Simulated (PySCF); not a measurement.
Calculation: M06-2X/def2-TZVP // B3LYP-D3(BJ)/def2-TZVP (PySCF).

```python
import json, numpy as np
from pyscf import gto, dft
from fastk import lowrank_exchange
atoms = """
C     -0.035278    -0.035341     0.023198
O      1.311856     0.021545    -0.170894
H     -0.323737    -0.016318     1.083630
H     -0.435333     0.896133    -0.424721
H     -0.517506    -0.866020    -0.511213
"""
def scf(charge, spin, dm0=None):
    mol = gto.M(atom=atoms, basis='def2-tzvp', ecp={}, charge=charge, spin=spin, verbose=4, max_memory=5040)
    mf = dft.KS(mol, xc='m062x').density_fit(auxbasis="def2-universal-jkfit")
    mf.grids.level = 4
    mf.conv_tol = 1e-8
    mf.max_cycle = 60
    mf.kernel(dm0)
    if not mf.converged:
        mf = mf.newton().run(mf.mo_coeff, mf.mo_occ).undo_soscf()
    return mf
mf = scf(0, 1)
lowrank_exchange(mf)  # same exchange matrices as the stock routine, built faster for response steps
mo, _, stable, _ = mf.stability(return_status=True)
if not stable:
    mf.kernel(mf.make_rdm1(mo, mf.mo_occ))
e, occ = np.ravel(mf.mo_energy), np.ravel(mf.mo_occ)
ev = 27.211386245988
occupied, empty = np.sort(e[occ > 0]) * ev, np.sort(e[occ == 0]) * ev
print("highest occupied levels (eV):", np.round(occupied[-6:], 3))
print("lowest empty levels (eV):", np.round(empty[:6], 3))
res = dict(converged=bool(mf.converged), energy=mf.e_tot, dispersion=float(mf.get_dispersion()) if mf.do_disp() else 0.0, nlc=bool(mf.do_nlc()), nao=mf.mol.nao, cycles=mf.cycles,
           occupied=occupied[-8:].tolist(), empty=empty[:8].tolist(), dipole=mf.dip_moment().tolist(), s2=float(mf.spin_square()[0]),
           mulliken=mf.mulliken_pop(verbose=3)[1].tolist(), meta_lowdin=mf.mulliken_meta(verbose=3)[1].tolist())
res["spin_pop"] = mf.mulliken_spin_pop(verbose=3)[1].tolist()
json.dump(res, open("result.json", "w"))
```

Output (fastk is a local helper that only speeds up exchange builds; the second block of atomic charges is the meta-Löwdin one):

```
nuclear repulsion = 34.4342445088666
number of shells = 34
number of NR pGTOs = 116
number of NR cGTOs = 80
basis = def2-tzvp
ecp = {}

******** <class 'pyscf.df.df_jk.DFUKS'> ********
method = DFUKS
initial guess = minao
damping factor = 0
level_shift factor = 0
DIIS = <class 'pyscf.scf.diis.CDIIS'>
diis_start_cycle = 1
diis_space = 8
diis_damp = 0
SCF conv_tol = 1e-08
SCF conv_tol_grad = None
SCF max_cycles = 60
direct_scf = False
number electrons alpha = 9  beta = 8
XC library pyscf.dft.libxc version 7.1.2
    S. Lehtola, C. Steigemann, M. J. T. Oliveira, and M. A. L. Marques,  SoftwareX 7, 1–5 (2018)
XC functionals = m062x
    Y. Zhao and D. G. Truhlar,  Theor. Chem. Acc. 120, 215 (2008)
    Y. Zhao and D. G. Truhlar,  Theor. Chem. Acc. 120, 215 (2008)
radial grids:
    Treutler-Ahlrichs [JCP 102, 346 (1995); DOI:10.1063/1.469408] (M4) radial grids

becke partition: Becke, JCP 88, 2547 (1988); DOI:10.1063/1.454033
grids dens level: 4
symmetrized grids: False
small_rho_cutoff = 0
tot grids = 103992
******** <class 'pyscf.df.df.DF'> ********
auxbasis = def2-universal-jkfit
init E= -115.032798101506
  alpha nocc = 9  HOMO = -0.325641238824782  LUMO = 0.0614577174266842
  beta  nocc = 8  HOMO = -0.338037099283461  LUMO = -0.325641238824782

WARN: HOMO -0.325641238824782 >= LUMO -0.325641238824782

cycle= 1 E= -114.943187653291  delta_E= 0.0896  |g|= 0.401  |ddm|= 1.02
  alpha nocc = 9  HOMO = -0.22862288546327  LUMO = 0.0412462573100605
  beta  nocc = 8  HOMO = -0.212616896738499  LUMO = -0.0389509833376103
  HOMO = -0.212616896738  LUMO = -0.0389509833376  gap/eV = 4.72569
cycle= 2 E= -114.910244560344  delta_E= 0.0329  |g|= 0.581  |ddm|= 0.574
  alpha nocc = 9  HOMO = -0.353067846504121  LUMO = 0.0671336698099267
  beta  nocc = 8  HOMO = -0.332839132410125  LUMO = -0.113963825224161
  HOMO = -0.33283913241  LUMO = -0.113963825224  gap/eV = 5.95590
cycle= 3 E= -115.036410301796  delta_E= -0.126  |g|= 0.06  |ddm|= 0.341
  alpha nocc = 9  HOMO = -0.369012265275735  LUMO = 0.0798722617629757
  beta  nocc = 8  HOMO = -0.345068237158944  LUMO = -0.0899289430474681
  HOMO = -0.345068237159  LUMO = -0.0899289430475  gap/eV = 6.94269
cycle= 4 E= -115.040456124063  delta_E= -0.00405  |g|= 0.02  |ddm|= 0.0736
  alpha nocc = 9  HOMO = -0.371349583462557  LUMO = 0.0811399050481292
  beta  nocc = 8  HOMO = -0.345610820727366  LUMO = -0.0781897943853238
  HOMO = -0.345610820727  LUMO = -0.0781897943853  gap/eV = 7.27690
cycle= 5 E= -115.041295965778  delta_E= -0.00084  |g|= 0.00629  |ddm|= 0.0333
  alpha nocc = 9  HOMO = -0.373371392751189  LUMO = 0.0809270307865582
  beta  nocc = 8  HOMO = -0.347188666838626  LUMO = -0.0773393826007549
  HOMO = -0.347188666839  LUMO = -0.0773393826008  gap/eV = 7.34297
cycle= 6 E= -115.041365794711  delta_E= -6.98e-05  |g|= 0.00247  |ddm|= 0.0108
  alpha nocc = 9  HOMO = -0.372918883417736  LUMO = 0.081087824439269
  beta  nocc = 8  HOMO = -0.346714496709975  LUMO = -0.0767123947283395
  HOMO = -0.34671449671  LUMO = -0.0767123947283  gap/eV = 7.34713
cycle= 7 E= -115.041370828478  delta_E= -5.03e-06  |g|= 0.000731  |ddm|= 0.0027
  alpha nocc = 9  HOMO = -0.373114857533622  LUMO = 0.0810836758526001
  beta  nocc = 8  HOMO = -0.346923124895881  LUMO = -0.0769107855214628
  HOMO = -0.346923124896  LUMO = -0.0769107855215  gap/eV = 7.34741
cycle= 8 E= -115.041371265746  delta_E= -4.37e-07  |g|= 0.000253  |ddm|= 0.0007
  alpha nocc = 9  HOMO = -0.373100023428336  LUMO = 0.0811232747236019
  beta  nocc = 8  HOMO = -0.346911462953368  LUMO = -0.0768579030024767
  HOMO = -0.346911462953  LUMO = -0.0768579030025  gap/eV = 7.34853
cycle= 9 E= -115.041371392329  delta_E= -1.27e-07  |g|= 0.000111  |ddm|= 0.000441
  alpha nocc = 9  HOMO = -0.373101434265038  LUMO = 0.0811283361230721
  beta  nocc = 8  HOMO = -0.346914275503959  LUMO = -0.0768605470258557
  HOMO = -0.346914275504  LUMO = -0.0768605470259  gap/eV = 7.34854
cycle= 10 E= -115.041371439514  delta_E= -4.72e-08  |g|= 7.6e-05  |ddm|= 0.000251
  alpha nocc = 9  HOMO = -0.373103899698297  LUMO = 0.081133159565141
  beta  nocc = 8  HOMO = -0.346917710848  LUMO = -0.0768595016410636
  HOMO = -0.346917710848  LUMO = -0.0768595016411  gap/eV = 7.34866
cycle= 11 E= -115.041371484325  delta_E= -4.48e-08  |g|= 6.7e-05  |ddm|= 0.000285
  alpha nocc = 9  HOMO = -0.373100951433383  LUMO = 0.0811315458929371
  beta  nocc = 8  HOMO = -0.346915277913471  LUMO = -0.0768596216325008
  HOMO = -0.346915277913  LUMO = -0.0768596216325  gap/eV = 7.34859
cycle= 12 E= -115.041371531577  delta_E= -4.73e-08  |g|= 6.3e-05  |ddm|= 0.000327
  alpha nocc = 9  HOMO = -0.373103175230735  LUMO = 0.0811314381805062
  beta  nocc = 8  HOMO = -0.346917589383985  LUMO = -0.0768594624484997
  HOMO = -0.346917589384  LUMO = -0.0768594624485  gap/eV = 7.34866
cycle= 13 E= -115.041371583423  delta_E= -5.18e-08  |g|= 6e-05  |ddm|= 0.000377
  alpha nocc = 9  HOMO = -0.373101018047436  LUMO = 0.0811294177212361
  beta  nocc = 8  HOMO = -0.346915884361927  LUMO = -0.076855776447843
  HOMO = -0.346915884362  LUMO = -0.0768557764478  gap/eV = 7.34871
cycle= 14 E= -115.041371711707  delta_E= -1.28e-07  |g|= 5.26e-05  |ddm|= 0.00103
  alpha nocc = 9  HOMO = -0.37310342705268  LUMO = 0.0811304388100851
  beta  nocc = 8  HOMO = -0.346928724926393  LUMO = -0.0768386730169297
  HOMO = -0.346928724926  LUMO = -0.0768386730169  gap/eV = 7.34952
cycle= 15 E= -115.041372028882  delta_E= -3.17e-07  |g|= 2.32e-05  |ddm|= 0.00402
  alpha nocc = 9  HOMO = -0.373100790635778  LUMO = 0.0811325002715506
  beta  nocc = 8  HOMO = -0.346924364985291  LUMO = -0.0768373004217615
  HOMO = -0.346924364985  LUMO = -0.0768373004218  gap/eV = 7.34944
cycle= 16 E= -115.041372073448  delta_E= -4.46e-08  |g|= 9.9e-06  |ddm|= 0.00174
  alpha nocc = 9  HOMO = -0.373102433295003  LUMO = 0.081132139047785
  beta  nocc = 8  HOMO = -0.346921635617488  LUMO = -0.0768427775490998
  HOMO = -0.346921635617  LUMO = -0.0768427775491  gap/eV = 7.34922
cycle= 17 E= -115.041372075636  delta_E= -2.19e-09  |g|= 3.9e-06  |ddm|= 0.00037
  alpha nocc = 9  HOMO = -0.373100822276008  LUMO = 0.0811322525592963
  beta  nocc = 8  HOMO = -0.346919325215822  LUMO = -0.0768419539806651
  HOMO = -0.346919325216  LUMO = -0.0768419539807  gap/eV = 7.34918
Extra cycle  E= -115.041372075649  delta_E= -1.32e-11  |g|= 2.78e-06  |ddm|= 5.44e-06
converged SCF energy = -115.041372075649  <S^2> = 0.75396783  2S+1 = 2.0039639
uhf_internal: lowest eigs of H = [0.01104017 0.31373751 0.493886  ]
<class 'pyscf.df.df_jk.DFUKS'> wavefunction is stable in the internal stability analysis
highest occupied levels (eV): [-14.176 -13.716 -13.425 -11.017 -10.153  -9.44 ]
lowest empty levels (eV): [-2.091  2.208  2.293  3.453  3.459  3.982]
Dipole moment(X, Y, Z, Debye): -2.02155,  0.09608,  0.19868
 ** Mulliken atomic charges   ( Nelec_alpha | Nelec_beta ) **
charge of  0C =     -0.20516  (     3.07776      3.12740 )
charge of  1O =     -0.22916  (     4.56799      3.66116 )
charge of  2H =      0.13346  (     0.44415      0.42239 )
charge of  3H =      0.16823  (     0.46639      0.36538 )
charge of  4H =      0.13263  (     0.44371      0.42367 )
 ** Mulliken pop alpha/beta on meta-lowdin orthogonal AOs **
 ** Mulliken atomic charges   ( Nelec_alpha | Nelec_beta ) **
charge of  0C =     -0.10689  (     3.03420      3.07269 )
charge of  1O =     -0.26635  (     4.59328      3.67307 )
charge of  2H =      0.11155  (     0.45283      0.43562 )
charge of  3H =      0.15109  (     0.46709      0.38182 )
charge of  4H =      0.11060  (     0.45261      0.43679 )
 ** Mulliken Spin Density (per atom)  **
spin density of  0 C =     -0.04963
spin density of  1 O =      0.90683
spin density of  2 H =      0.02176
spin density of  3 H =      0.10100
spin density of  4 H =      0.02004
```

Cost: very roughly 80 core-seconds.
